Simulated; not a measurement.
# CHN: ladder of methods at one geometry

How do the methods compare on CHN, in result and in cost? Aim: a ladder of methods at one geometry, for CHN, run from a script.

Computed with an electronic-structure code, driven from Python. The levels of theory stand in the script.

**Experimental background.**

For gaseous hydrogen isocyanide in its ground vibrational state, the rotational constant B of HN¹³C is 43545.6000 ± 0.0047 MHz (one standard deviation), from a fit that combines the J = 1–0 frequency observed in the dark cloud LDN 1512 with laboratory data [1]. Hyperfine structure in the same astronomical transition gives ¹⁴N quadrupole couplings eQq of 272.5 ± 5.1 kHz for HN¹³C, with the other hyperfine parameters held fixed, and 288.2 ± 7.1 kHz for DNC [1]. An earlier laboratory value for HNC, quoted in the same paper, is 264.5 ± 4.6 kHz, which agrees with that for HN¹³C within the uncertainties [1]. Deuteration alters the zero-point averaging, which may explain part of the higher DNC value. The deuterium coupling in DNC is 265.9 ± 8.3 kHz [1].

A weak emission band near 3650 cm⁻¹, recovered by spectral reconstruction after photolysis of methyl cyanoformate at 193 nm, is tentatively assigned to the N–H stretch [2]. Anharmonicity places this fundamental roughly 170 cm⁻¹ below the harmonic wavenumber. The N–C stretch lies at 2027.6 cm⁻¹ in solid argon at 5 K, with a matrix-site variant at 2023.5 cm⁻¹ that weakens on annealing [4]. Circumstellar HNC around V4334 Sgr absorbs at 21.61 µm [3], a position that matches the bending fundamental, near 460 cm⁻¹.

Sources

[1] "Hyperfine structure in the J = 1-0 transitions of DCO+, DNC, and HN13C: astronomical observations and quantum-chemical calculations" (2009, arXiv:0909.0390)
[2] "Predissociation of methyl cyanoformate: The HCN and HNC channels" (2016, arXiv:1606.06230)
[3] "The infrared view of dust and molecules around V4334 Sgr (Sakurai's Object): a 20-year retrospective" (2020, arXiv:2002.00907)
[4] "Cyanides, Isocyanides, and Hydrides of Zn, Cd and Hg from Metal Atom and HCN Reactions: Matrix Infrared Spectra and Electronic Structure Calculations" (2021, doi:10.1002/cphc.202100011)

This is context; the session makes no direct comparison.

## Step 1: The system

Bond lengths: C1–N2 1.170 Å, N2–H3 1.019 Å. Angles: C1–N2–H3 180.0°.

No structure file is read: the coordinates are typed or built in the script.

## Step 2: The code

The input, chn.py:

```python
"""CHN at several levels of theory."""

from pathlib import Path
import warnings

import dft as az
import numpy as np

GEOMETRY = """
C     1.10350    0.18940    0.00000
N    -0.04970   -0.00850    0.00000
H    -1.05380   -0.18090    0.00000
"""


def main() -> None:
    warnings.simplefilter("ignore", az.DeckWarning)

    molecule = az.Crystal.molecule()
    for line in GEOMETRY.strip().splitlines():
        symbol, *xyz = line.split()
        molecule = molecule.atom(symbol, [float(v) for v in xyz])

    base = molecule.calculation().basis(gaussian="def2-SVP")

    print("functional    E (Ha)        dipole (D)   HOMO (eV)  LUMO (eV)")
    for name in ["hse06", "pbe0", "pbe", "hf", "lda"]:
        summary = base.functional(name).forces().orbitals().run(threads=1, runs_dir="runs").report
        lines = Path(summary["orbitals_path"]).read_text().splitlines()
        field_of = lambda key: [line.split("=")[1].strip() for line in lines if line.startswith(key)]
        orbitals = [(27.211386 * float(e), s, float(n)) for e, s, n in zip(field_of("Ene="), field_of("Spin="), field_of("Occup="))]
        homo = max(e for e, _, n in orbitals if n > 0.5)
        lumo = min(e for e, _, n in orbitals if n < 0.5)
        dipole = 4.803205 * np.linalg.norm(summary["charge_distribution"]["dipole_moment_e_ang"])
        print(f"{name:10s} {summary['free_energy_ev'] / 27.211386246:14.6f} {dipole:9.3f} {homo:11.3f} {lumo:10.3f}")


if __name__ == "__main__":
    main()
```

## Step 3: Running it

Command:

```bash
$ python chn.py
```

Output:

```text
functional    E (Ha)        dipole (D)   HOMO (eV)  LUMO (eV)
hse06          -93.210413     3.176      -8.470      0.363
pbe0           -93.215190     3.176      -8.882      0.761
pbe            -93.214023     3.211      -7.183     -0.444
hf             -92.784239     2.998     -13.109      4.595
lda            -92.515241     3.292      -7.165     -0.653
```

Wall time 2.2 s (1 thread of Arm Neoverse V1, shared host); peak memory 0.15 GiB.

## Step 4: What each run gave

One row for each of the 5 runs:

```tsv
run	functional	energy (eV)	SCF cycles	CPU time (s)
1	hse06	-2536.3845	13	0.49
2	pbe0	-2536.5145	14	0.38
3	pbe	-2536.4828	14	0.37
4	hf	-2524.7878	10	0.12
5	lda	-2517.4679	14	0.22
```

Totals under unlike functionals or potentials can't be compared directly.

The fields below are those of run 1.

## Step 5: Orbitals and fields

The fields below are evaluated on a grid from the run's orbitals.

Frontier orbitals at HSE06/def2-SVP, with the share of their density that lies nearest to each atom:

```tsv
orbital	energy (eV)	lies on
HOMO-1	-10.31	N2 64 %; C1 31 %
HOMO	-8.47	C1 92 %; N2 6 %
LUMO	0.36	C1 68 %; N2 26 %; H3 6 %
```

ELF in a plane through or near 3 of the atoms.

Ten even steps from ' ' (0.00) to '@' (0.99):
```
                                                        
                                                        
              ....                                      
        ..::====--::......::::::..                      
        ::==++**==--::::::----::..                      
      --**##%%%%##++==--==++++==::....                  
    ::**%%@@@@@@%%##++++**####**++====--::              
    ==%%@@@@@@@@@@##++##%%########%%%%%%**::            
  ..++@@@@@@@@@@%%----##%%====**%%@@@@@@%%++..          
  ..**@@@@@@@@@@**==::**##--==++@@@@@@@@@@##..          
    **@@@@@@@@@@**++--####::====@@@@@@@@@@##..          
    ++%%@@@@@@@@##--::%%%%++==**%%@@@@@@%%**            
    ==%%@@@@@@@@@@**++##%%########%%%%%%**--            
    ::**%%@@@@@@%%##++++**####**++====--::              
      --**##%%%%##++==--==++++==::..                    
        ::==++++==--::::::------..                      
        ..::====--::......::::::..                      
              ....                                      
                                                        
                                                        
```
The map spans 7.4 Å across and 5.2 Å up, centred on the molecule. Atoms in the plane (x, y in Å): C1 (-1.1, 0.0), N2 (0.1, 0.0), H3 (1.1, 0.0).

On the surface of density 0.002 e/bohr³ the electrostatic potential runs from -1.68 V near C1 to 3.03 V near H3.

## Step 6: Summary of results

| quantity | value |
| --- | --- |
| runs compared | 5 |
| HOMO-LUMO gap of the mean field (HSE06/def2-SVP) | 8.83 eV |

In words: All 5 runs converged, in 10 to 14 cycles. Notes:
- The geometry is a force-field or estimated start, not a minimum of this method, and the basis set is short of its limit. A lower total doesn't mark the better method: functionals have no common bound, and MP2 and coupled cluster aren't variational.
- Levels such as HOMO and LUMO are orbital energies: with these approximate functionals they aren't the ionisation energy and electron affinity, and their gap isn't the fundamental gap.
- hse06 follows the composition of plane-wave codes, whose totals differ by tens of mHa, up to about 0.1 Ha, from the form usual in Gaussian-basis programs (wpbeh).
